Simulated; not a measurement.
1T (CdI2-type) TiSe2 (undistorted form, which takes a superstructure on cooling), treated with r²SCAN (PAW).

Settings: plane-wave cutoff 600 eV, 24×24×12 k mesh (along the axes of the cell as run), Fermi–Dirac smearing 0.033 eV (set by the program), no spin polarisation, scalar-relativistic PAW data made under PBE.

Computed at the level's own relaxed cell.

Elastic tensor (GPa, Voigt notation, ions relaxed):

```
  109.3    24.1     6.2    -2.0     0.0     0.0
   24.1   109.3     6.2     2.0     0.0     0.0
    6.2     6.2    20.7     0.0     0.0     0.0
   -2.0     2.0     0.0     7.4     0.0     0.0
    0.0     0.0     0.0     0.0     7.4    -2.0
    0.0     0.0     0.0     0.0    -2.0    42.6
```

Task: Work out the Voigt, Reuss and Hill averages of the bulk and shear moduli, Young's modulus and Poisson's ratio from the printed constants.

Result: K_V = [C11 + C22 + C33 + 2(C12 + C13 + C23)]/9 = [239.3 + 2 × 36.5]/9 = 34.7 GPa. G_V = [239.3 − 36.5 + 3 × 57.4]/15 = 25.0 GPa. From the compliances S = C⁻¹, K_R = 17.9 and G_R = 12.5 GPa. Hill means: K = 26.3, G = 18.8 GPa. E = 9KG/(3K + G) = 46 GPa, ν = (3K − 2G)/(6K + 2G) = 0.21, K/G = 1.40.

Measured, for comparison: elastic constant C33 39 ± 3 GPa (temperature not stated, not corrected to a static lattice, our sources range from 39.0 to 45.6; as tabulated in Björkman et al. (2012), arXiv:1206.3542). Computed (rounded) less measured: elastic constant C33 not scored (sources differ).

Note: the cell comes from a level without a dispersion term, which matters for the spacing of layers, chains or molecules; the cell has widely spaced layers and the level no dispersion term, so their spacing and the moduli can rest on weak binding.

The program is an electronic-structure code.
